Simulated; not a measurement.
For cubic perovskite BaSnO3, rVV10 (plane waves, PAW) gives:

equilibrium lattice constant a: 4.189 Å
bulk modulus B0: 135 GPa

### Question
What does r²SCAN+SOC (PAW) give for the same quantities?

### Answer

- lattice constant a: 4.131 Å (falls by 1.4 %)
- bulk modulus: 158 GPa (rises by 17 %)

For comparison: lattice constant a 4.116 Å (measured, temperature not stated, no zero-point or thermal correction; as tabulated in Lee et al. (2017), arXiv:1707.09778).

Changes are worked out from the printed values.

Unless a cell is named, each level is at its own relaxed cell (rVV10 14.70, r²SCAN+SOC 14.10 Å³/atom).

The program's density-functional and Hartree–Fock values are scalar-relativistic unless marked +SOC, with PAW data made under PBE.
